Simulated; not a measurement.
# CHMg (doublet): one geometry, many settings at angle C1–Mg2–H3 = 137.7°

Aim: run CHMg (doublet) at one geometry under a spread of methods and options, and see what each costs and gives.

Program: an electronic-structure code, Gaussian basis. Level of theory: the settings change from run to run. These are calculated values, not measurements.

29 further runs of the same task are left out: 12 for a known fault of the program, 14 that didn't finish, 3 set aside as unsound or not needed. Runs told in other sessions of the task aren't counted.

### 1 The geometry

The geometry derives from a PBE0/def2-TZVP stationary point (not a proven minimum). One angle is set to the value named; bond lengths are kept.

3 atoms, charge 0, spin multiplicity 2.

Atoms are counted from 1 here; the program's logs count them from 0.

Bond lengths: C1–Mg2 2.097 Å, Mg2–H3 1.697 Å. Angles: C1–Mg2–H3 137.7°.

### 2 CCSD on ROHF/6-31G

Input file in.yaml:

```yaml
crystal:
  periodic: [false, false, false]
  atoms:
    - {symbol: C, position_ang: [0.496591, 0.000000, 1.369067]}
    - {symbol: Mg, position_ang: [-0.260001, 0.000000, -0.586603]}
    - {symbol: H, position_ang: [0.352120, 0.000000, -2.168839]}
basis:
  gaussian: {orbitals: 6-31G}
magnetization: {spin_polarized: false, initial_magnetization: 1}
correlation: {method: ccsd, electrons: outside_noble_gas}
output: {forces: true}
```

On the command line:

```
dft run in.yaml --threads 1 --pin off --events-out ev --progress --plain --max-ram 2393MiB
```

Log, cut to the lines that bear on the results:

```text
Functional definition: HF
  name "HF"
  cite "Fock, Z. Phys. 61, 126 (1930) doi:10.1007/BF01340294"
  parent pbe
[...]
291 factors; integrals over basis functions are off by at most 1.0e-4 eV
[...]
mean field -6470.93181534 eV, -237.8023580586 hartree, gradient 5.9e-6 eV, S^2 0.750000; 16 other end points of the search recorded, 0 dependent functions left out
[...]
determinant -6470.93181534 eV, -237.8023580586 hartree, with singles and doubles -6473.40940349 eV, -237.8934077436 hartree
determinant -6470.92520877 eV, -237.8021152715 hartree, with singles and doubles -6473.40175109 eV, -237.8931265231 hartree
determinant -6470.14148385 eV, -237.7733139121 hartree, with singles and doubles -6472.64671025 eV, -237.8653792843 hartree
determinant -6470.10398628 eV, -237.7719359019 hartree, with singles and doubles -6472.61041641 eV, -237.8640455103 hartree
determinant -6469.11850339 eV, -237.7357200736 hartree, with singles and doubles -6471.75662487 eV, -237.8326692497 hartree
determinant -6469.09879170 eV, -237.7349956824 hartree, with singles and doubles -6471.72389023 eV, -237.8314662739 hartree
determinant -6470.93181534 eV, -237.8023580586 hartree, with singles and doubles -6473.42106800 eV, -237.8938364066 hartree
determinant -6470.92520877 eV, -237.8021152715 hartree, with singles and doubles -6473.41158428 eV, -237.8934878864 hartree
unrestricted determinant -6471.71382561 eV, -237.8310964061 hartree, S^2 1.6609
6 core orbitals not correlated: weight in the atoms' cores, before any rotation towards them, 1.000 or more for the frozen orbitals, at most 0.000 for the correlated occupied ones
reference -6470.93181534 eV, -237.8023580586 hartree; 4, 3 occupied and 14, 15 virtual orbitals, 291 factors
second order -1.71989843 eV of doubles, -0.00832174 eV of singles
cycle   1  -2.48925400 eV  change   -1.3e-6 eV  update   8.4e-6
[...]
cycle  13  -2.48925371 eV  change   7.4e-10 eV  update   2.2e-9
[...]
Total energy: -6473.42106905 eV, -237.8938364451 hartree
Atom 0 at     0.496591     0.000000     1.369067 Å, force     0.411591    -0.000000     1.540543 eV/Å
Atom 1 at    -0.260001     0.000000    -0.586603 Å, force    -0.426498     0.000000    -0.912869 eV/Å
Atom 2 at     0.352120     0.000000    -2.168839 Å, force     0.014907    -0.000000    -0.627673 eV/Å
Dipole moment:    -0.562071     0.000000    -0.056341 e Å
```

Wall time 2.5 s (1 thread of Arm Neoverse V2, shared host).

From the report: correlation -2.4893 eV; T1 0.047; largest double amplitude 0.08.

### 3 CISD/6-31G*

in.yaml: that of step 2 with these lines changed.

```diff
@@ -7,5 +7,6 @@
 basis:
-  gaussian: {orbitals: 6-31G}
+  gaussian: {orbitals: "6-31G*", fitting: {mean_field: def2-universal-jkfit}}
 magnetization: {spin_polarized: false, initial_magnetization: 1}
-correlation: {method: ccsd, electrons: outside_noble_gas}
+correlation: {active_space: {ras: {orbitals: [7, 1, 26], electrons: 15, max_holes: 2, max_particles: 2}, fixed_orbitals: true}}
+accuracy: high
 output: {forces: true}
```

Same command.

Log, cut to the lines that bear on the results:

```text
Functional definition: HF
  name "HF"
  cite "Fock, Z. Phys. 61, 126 (1930) doi:10.1007/BF01340294"
  parent pbe
[...]
205 factors; integrals over basis functions are off by at most 2.6e-1 eV
[...]
mean field -6471.28878169 eV, -237.8154763302 hartree, gradient 2.5e-8 eV, S^2 0.750000; 14 other end points of the search recorded, 0 dependent functions left out
reference -6471.28878169 eV, -237.8154763302 hartree; 10, 9 occupied and 26, 27 virtual orbitals, 205 factors
state -6474.97466627 eV, -237.9509300900 hartree
[...]
Total energy: -6474.97466627 eV, -237.9509300900 hartree
Atom 0 at     0.496591     0.000000     1.369067 Å, force     0.172916     0.000000     1.083980 eV/Å
Atom 1 at    -0.260001     0.000000    -0.586603 Å, force    -0.040616    -0.000000    -0.638588 eV/Å
Atom 2 at     0.352120     0.000000    -2.168839 Å, force    -0.132300     0.000000    -0.445392 eV/Å
Dipole moment:    -0.615466     0.000000    -0.088235 e Å
```

It took 10 s on 1 thread of Arm Neoverse V2, shared host.

From the report: 46,238 determinants.

### 4 CASSCF(3,3)/def2-SVP

Input file in.yaml:

```yaml
crystal:
  periodic: [false, false, false]
  atoms:
    - {symbol: C, position_ang: [0.496591, 0.000000, 1.369067]}
    - {symbol: Mg, position_ang: [-0.260001, 0.000000, -0.586603]}
    - {symbol: H, position_ang: [0.352120, 0.000000, -2.168839]}
basis:
  gaussian: {orbitals: def2-SVP, fitting: {mean_field: def2-universal-jkfit}}
magnetization: {spin_polarized: false, initial_magnetization: 1}
correlation: {active_space: {window: {electrons: 3, orbitals: 3}, states: [{multiplicity: 2, weights: [1, 0.5, 1]}], root: 2}}
```

The command is unchanged.

Log, cut to the lines that bear on the results:

```text
Functional definition: HF
  name "HF"
  cite "Fock, Z. Phys. 61, 126 (1930) doi:10.1007/BF01340294"
  parent pbe
[...]
205 factors; integrals over basis functions are off by at most 5.1e-1 eV
[...]
mean field -6468.75960225 eV, -237.7225306999 hartree, gradient 2.4e-6 eV, S^2 0.750000; 13 other end points of the search recorded, 0 dependent functions left out
reference -6468.75960225 eV, -237.7225306999 hartree; 10, 9 occupied and 27, 28 virtual orbitals, 205 factors
state -6469.01603954 eV, -237.7319545967 hartree
state -6468.96337262 eV, -237.7300191228 hartree
state -6468.58990295 eV, -237.7162943657 hartree
Total energy: -6468.58990295 eV, -237.7162943657 hartree
```

It took 1.3 s on 1 thread of Arm Neoverse V2, shared host.

From the report: 9 determinants; active occupations (of the averaged states) 1.46, 0.85, 0.69.

### 5 NEVPT2(1,9)/def2-SVP

Input file in.yaml:

```yaml
crystal:
  periodic: [false, false, false]
  atoms:
    - {symbol: C, position_ang: [0.496591, 0.000000, 1.369067]}
    - {symbol: Mg, position_ang: [-0.260001, 0.000000, -0.586603]}
    - {symbol: H, position_ang: [0.352120, 0.000000, -2.168839]}
basis:
  gaussian: {orbitals: def2-SVP}
magnetization: {spin_polarized: false, initial_magnetization: 1}
correlation: {method: sc_nevpt2, electrons: outside_noble_gas, active_space: {window: {electrons: 1, orbitals: 9}, states: [{multiplicity: 2, weights: [1, 0.5, 0.5, 0.5]}]}}
```

Same command.

Log, cut to the lines that bear on the results:

```text
Functional definition: HF
  name "HF"
  cite "Fock, Z. Phys. 61, 126 (1930) doi:10.1007/BF01340294"
  parent pbe
[...]
601 factors; integrals over basis functions are off by at most 1.8e-7 eV
[...]
mean field -6468.75966008 eV, -237.7225328253 hartree, gradient 2.8e-6 eV, S^2 0.750000; 14 other end points of the search recorded, 0 dependent functions left out
reference -6468.75966008 eV, -237.7225328253 hartree; 10, 9 occupied and 27, 28 virtual orbitals, 601 factors
state -6468.54210365 eV, -237.7145377737 hartree
state -6468.49970334 eV, -237.7129795913 hartree
state -6464.63240768 eV, -237.5708590971 hartree
state -6462.95638481 eV, -237.5092663926 hartree
state -6468.54210365 eV, -237.7145377737 hartree; corrected -6471.64344406 eV, -237.8285099319 hartree
state -6468.49970334 eV, -237.7129795913 hartree; corrected -6471.59403297 eV, -237.8266941075 hartree
state -6464.63240768 eV, -237.5708590971 hartree; corrected -6467.59134660 eV, -237.6795980965 hartree
state -6462.95638481 eV, -237.5092663926 hartree; corrected -6466.13552963 eV, -237.6260978100 hartree
WARN: 5 active orbitals are nearly empty or full. The corrections depend on them more than the energy does, and are more stable in an active space without them
Total energy: -6469.72155946 eV, -237.7578819755 hartree
```

Run time: 2.2 s. Hardware: 1 thread of Arm Neoverse V2, shared host.

From the report: 3 determinants; active occupations (of the averaged states) 0.40, 0.20, 0.20, 0.20, 0.00, 0.00, 0.00, 0.00, 0.00. The report marks this result as in doubt.

### 6 MRCISD+Q(relaxed)(5,4)/6-31G

Input file in.yaml:

```yaml
crystal:
  periodic: [false, false, false]
  atoms:
    - {symbol: C, position_ang: [0.496591, 0.000000, 1.369067]}
    - {symbol: Mg, position_ang: [-0.260001, 0.000000, -0.586603]}
    - {symbol: H, position_ang: [0.352120, 0.000000, -2.168839]}
basis:
  gaussian: {orbitals: 6-31G}
magnetization: {spin_polarized: false, initial_magnetization: 1}
correlation: {method: fic_mrcisd_q_relaxed, electrons: outside_noble_gas, active_space: {window: {electrons: 5, orbitals: 4}}}
accuracy: high
```

Same command.

Log, cut to the lines that bear on the results:

```text
Functional definition: HF
  name "HF"
  cite "Fock, Z. Phys. 61, 126 (1930) doi:10.1007/BF01340294"
  parent pbe
[...]
539 factors; integrals over basis functions are off by at most 2.9e-9 eV
[...]
mean field -6470.93201560 eV, -237.8023654180 hartree, gradient 3.5e-8 eV, S^2 0.750000; 13 other end points of the search recorded, 0 dependent functions left out
reference -6470.93201560 eV, -237.8023654180 hartree; 10, 9 occupied and 14, 15 virtual orbitals, 539 factors
state -6471.46694612 eV, -237.8220237521 hartree
contracted CI cycle   1: correlation 0.00000000 eV, 0.0000000000 hartree, residual 8.64e0 eV
contracted CI cycle   2: correlation -1.68462948 eV, -0.0619089913 hartree, residual 2.57e0 eV
contracted CI cycle   3: correlation -1.84003849 eV, -0.0676201673 hartree, residual 1.27e0 eV
contracted CI cycle   4: correlation -1.89056679 eV, -0.0694770480 hartree, residual 6.13e-1 eV
[...]
contracted CI cycle  30: correlation -1.97407683 eV, -0.0725459853 hartree, residual 5.72e-6 eV
contracted CI cycle  31: correlation -1.97407683 eV, -0.0725459853 hartree, residual 3.14e-6 eV
contracted CI cycle  32: correlation -1.97407683 eV, -0.0725459853 hartree, residual 1.84e-6 eV
contracted CI cycle  33: correlation -1.97407683 eV, -0.0725459853 hartree, residual 1.07e-6 eV
contracted CI cycle  34: correlation -1.97407683 eV, -0.0725459853 hartree, residual 6.55e-7 eV
state -6471.37991069 eV, -237.8188252591 hartree; corrected -6473.52498175 eV, -237.8976551666 hartree
state -6471.37991069 eV, -237.8188252591 hartree; corrected -6473.52498175 eV, -237.8976551666 hartree
the orbitals are reached from a further start. From the first start the search ends at -6471.45254245 eV, -237.8214944268 hartree
WARN: the results are in doubt because another end's mean lies 0.087 eV lower, and its corrected mean 0.003 eV higher
Total energy: -6473.52498175 eV, -237.8976551666 hartree
In doubt: another end's mean lies 0.087 eV lower, and its corrected mean 0.003 eV higher
```

Wall time 3.6 s (1 thread of Arm Neoverse V2, shared host).

From the report: 12 determinants; active occupations 2.00, 1.97, 1.00, 0.04. The program marks this result as in doubt; its last lines say why.

### 7 NEVPT2(5,4)/6-31G*

Input file in.yaml:

```yaml
crystal:
  periodic: [false, false, false]
  atoms:
    - {symbol: C, position_ang: [0.496591, 0.000000, 1.369067]}
    - {symbol: Mg, position_ang: [-0.260001, 0.000000, -0.586603]}
    - {symbol: H, position_ang: [0.352120, 0.000000, -2.168839]}
basis:
  gaussian: {orbitals: "6-31G*"}
magnetization: {spin_polarized: false, initial_magnetization: 1}
correlation: {method: sc_nevpt2, electrons: outside_noble_gas, active_space: {window: {electrons: 5, orbitals: 4}, states: [{multiplicity: 2, weights: [1, 0.5, 0.5, 1]}], root: 0}}
accuracy: high
```

Same command.

Log, cut to the lines that bear on the results:

```text
Functional definition: HF
  name "HF"
  cite "Fock, Z. Phys. 61, 126 (1930) doi:10.1007/BF01340294"
  parent pbe
[...]
638 factors; integrals over basis functions are off by at most 3.9e-9 eV
[...]
mean field -6471.28902447 eV, -237.8154852520 hartree, gradient 2.1e-8 eV, S^2 0.750000; 15 other end points of the search recorded, 0 dependent functions left out
reference -6471.28902447 eV, -237.8154852520 hartree; 10, 9 occupied and 26, 27 virtual orbitals, 638 factors
state -6471.70871175 eV, -237.8309084753 hartree
state -6471.66474154 eV, -237.8292925997 hartree
state -6471.05173103 eV, -237.8067648790 hartree
state -6471.05098268 eV, -237.8067373776 hartree
state -6471.70871175 eV, -237.8309084753 hartree; corrected -6474.18600729 eV, -237.9219474071 hartree
state -6471.66474154 eV, -237.8292925997 hartree; corrected -6474.15372709 eV, -237.9207611314 hartree
state -6471.05173103 eV, -237.8067648790 hartree; corrected -6473.58534806 eV, -237.8998735876 hartree
state -6471.05098268 eV, -237.8067373776 hartree; corrected -6473.58505811 eV, -237.8998629320 hartree
Total energy: -6474.18600729 eV, -237.9219474071 hartree
```

Wall time 3.4 s (1 thread of Arm Neoverse V2, shared host).

From the report: 12 determinants; active occupations (of the averaged states) 1.99, 1.46, 0.88, 0.67.

### 8 CASCI(1,2)/def2-SVP

Input file in.yaml:

```yaml
crystal:
  periodic: [false, false, false]
  atoms:
    - {symbol: C, position_ang: [0.496591, 0.000000, 1.369067]}
    - {symbol: Mg, position_ang: [-0.260001, 0.000000, -0.586603]}
    - {symbol: H, position_ang: [0.352120, 0.000000, -2.168839]}
basis:
  gaussian: {orbitals: def2-SVP, fitting: {mean_field: def2-universal-jkfit}, point_charges: [{charge: 0.50, position_ang: [3.983, 0.561, -0.957]}]}
magnetization: {spin_polarized: false, initial_magnetization: 1}
correlation: {active_space: {window: {electrons: 1, orbitals: 2}, fixed_orbitals: true}}
output: {forces: true}
```

Launched as before.

Log, cut to the lines that bear on the results:

```text
Functional definition: HF
  name "HF"
  cite "Fock, Z. Phys. 61, 126 (1930) doi:10.1007/BF01340294"
  parent pbe
[...]
205 factors; integrals over basis functions are off by at most 5.1e-1 eV
[...]
mean field -6468.89270807 eV, -237.7274222486 hartree, gradient 1.5e-6 eV, S^2 0.750000; 11 other end points of the search recorded, 0 dependent functions left out
reference -6468.89270807 eV, -237.7274222486 hartree; 10, 9 occupied and 27, 28 virtual orbitals, 205 factors
state -6468.89270807 eV, -237.7274222486 hartree
[...]
Total energy: -6468.89270807 eV, -237.7274222486 hartree
Atom 0 at     0.496591     0.000000     1.369067 Å, force     0.247331     0.023301     1.002602 eV/Å
Atom 1 at    -0.260001     0.000000    -0.586603 Å, force    -0.085439    -0.036307    -0.798105 eV/Å
Atom 2 at     0.352120     0.000000    -2.168839 Å, force    -0.118725     0.026723    -0.219412 eV/Å
Dipole moment:    -0.869079    -0.012919    -0.207552 e Å
```

Wall time 0.7 s (1 thread of Arm Neoverse V2, shared host).

From the report: 2 determinants; active occupations 1.00, 0.00. With so small a space the active step adds no correlation: the energy is the mean field's.

### 9 MP2 on ROHF/6-31G

Input file in.yaml:

```yaml
crystal:
  periodic: [false, false, false]
  atoms:
    - {symbol: C, position_ang: [0.496591, 0.000000, 1.369067]}
    - {symbol: Mg, position_ang: [-0.260001, 0.000000, -0.586603]}
    - {symbol: H, position_ang: [0.352120, 0.000000, -2.168839]}
basis:
  gaussian: {orbitals: 6-31G}
magnetization: {spin_polarized: false, initial_magnetization: 1}
correlation: {method: mp2, electrons: valence}
```

The command is unchanged.

Log, cut to the lines that bear on the results:

```text
Functional definition: HF
  name "HF"
  cite "Fock, Z. Phys. 61, 126 (1930) doi:10.1007/BF01340294"
  parent pbe
[...]
291 factors; integrals over basis functions are off by at most 1.0e-4 eV
[...]
mean field -6470.93181534 eV, -237.8023580586 hartree, gradient 5.9e-6 eV, S^2 0.750000; 13 other end points of the search recorded, 0 dependent functions left out
unrestricted determinant -6471.71382561 eV, -237.8310964060 hartree, S^2 1.6609
2 core orbitals not correlated: weight in the atoms' cores, before any rotation towards them, 1.000 or more for the frozen orbitals, at most 0.000 for the correlated occupied ones
reference -6470.93181534 eV, -237.8023580586 hartree; 8, 7 occupied and 14, 15 virtual orbitals, 291 factors
second order -1.79708269 eV of doubles, -0.00832290 eV of singles
Total energy: -6472.73722092 eV, -237.8687054901 hartree
```

It took 0.58 s on 1 thread of Arm Neoverse V2, shared host.

### 10 HF (ROHF)/6-31G

in.yaml: that of step 9 with these lines changed.

```diff
@@ -7,4 +7,5 @@
 basis:
-  gaussian: {orbitals: 6-31G}
+  gaussian: {orbitals: 6-31G, fitting: {mean_field: def2-universal-jkfit}}
 magnetization: {spin_polarized: false, initial_magnetization: 1}
-correlation: {method: mp2, electrons: valence}
+hamiltonian: {xc: hf}
+output: {forces: true, orbitals: {seedname: orbitals}}
```

The command is unchanged.

Log, cut to the lines that bear on the results:

```text
Functional definition: HF
  name "HF"
  cite "Fock, Z. Phys. 61, 126 (1930) doi:10.1007/BF01340294"
  parent pbe
[...]
205 factors; integrals over basis functions are off by at most 1.4e-1 eV
[...]
mean field -6470.93189239 eV, -237.8023608902 hartree, gradient 2.8e-6 eV, S^2 0.750000; 6 other end points of the search recorded, 0 dependent functions left out
[...]
reference -6470.93189239 eV, -237.8023608902 hartree; 10, 9 occupied and 14, 15 virtual orbitals, 205 factors
Total energy: -6470.93189239 eV, -237.8023608902 hartree
Atom 0 at     0.496591     0.000000     1.369067 Å, force     0.215654     0.000000     1.383518 eV/Å
Atom 1 at    -0.260001     0.000000    -0.586603 Å, force     0.002447    -0.000000    -0.926214 eV/Å
Atom 2 at     0.352120     0.000000    -2.168839 Å, force    -0.218100     0.000000    -0.457304 eV/Å
Dipole moment:    -0.748096     0.000000    -0.201863 e Å
```

It took 0.37 s on 1 thread of Arm Neoverse V2, shared host.

### 11 All runs side by side

Where basis and cores are those of an earlier FCI/6-31G run (-6473.5297 eV), and the records show the same count of frozen orbitals and kind of state, the miss against it is given; a blank cell means that this couldn't be shown. † marks a result that the program doubts.

| level | correlated | functions | energy (eV) | from FCI (meV) | time |
| --- | --- | --- | --- | --- | --- |
| CCSD on ROHF/6-31G | outside noble gas | 24 | -6473.4211 | 108.6 | 2.5 s |
| CISD/6-31G* | valence | 36 | -6474.9747 |  | 10 s |
| CASSCF(3,3)/def2-SVP (excited root 2 of an average) |  | 37 | -6468.5899 |  | 1.3 s |
| NEVPT2(1,9)/def2-SVP (mean of several states) † | outside noble gas | 37 | -6469.7216 |  | 2.2 s |
| MRCISD+Q(relaxed)(5,4)/6-31G † | outside noble gas | 24 | -6473.5250 | 4.7 | 3.6 s |
| NEVPT2(5,4)/6-31G* (lowest root of an average) | outside noble gas | 36 | -6474.1860 |  | 3.4 s |
| CASCI(1,2)/def2-SVP (beside a point charge) |  | 37 | -6468.8927 |  | 0.7 s |
| MP2 on ROHF/6-31G | valence | 24 | -6472.7372 |  | 0.58 s |
| HF (ROHF)/6-31G |  | 24 | -6470.9319 | 2597.8 | 0.37 s |

### 12 Results

```
quantity                    value
    runs                        9
quickest  HF (ROHF)/6-31G, 0.37 s
 slowest        CISD/6-31G*, 10 s
```

**Reading.** Total energies in different bases, with other cores or another treatment of relativity can't be set against each other. CISD/6-31G* took 27 times as long as HF (ROHF)/6-31G; the jobs differ in more than the method. Among the correlated runs with a miss given, it spans +5 to +109 meV. Hartree-Fock, CASSCF and CASCI lack dynamic correlation by design.
